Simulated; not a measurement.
We consider zinc-blende CuCl, described by r²SCAN (PAW).

Run with plane-wave cutoff 560 eV, 12×12×12 k mesh, Fermi–Dirac smearing 0.01 eV, no spin polarisation, scalar-relativistic PAW data made under PBE.

Properties against volume:

| V (Å³/atom) | P (GPa) | direct gap at Γ (eV) |
|---|---|---|
| 18.067 | 4.11 | 1.113 |
| 18.452 | 2.57 | 1.063 |
| 18.836 | 1.20 | 1.015 |
| 19.220 | -0.01 | 0.971 |
| 19.605 | -1.08 | 0.929 |
| 19.989 | -2.02 | 0.890 |
| 20.374 | -2.86 | 0.854 |

A straight line through the gaps at Γ against ln V gives a volume deformation potential dE_g(Γ)/d ln V of -2.2 eV: the gap at Γ widens under compression.

Measured, for comparison: band gap 3.39 eV (2 K, zero-point motion not removed; as tabulated in arXiv:1206.3780).
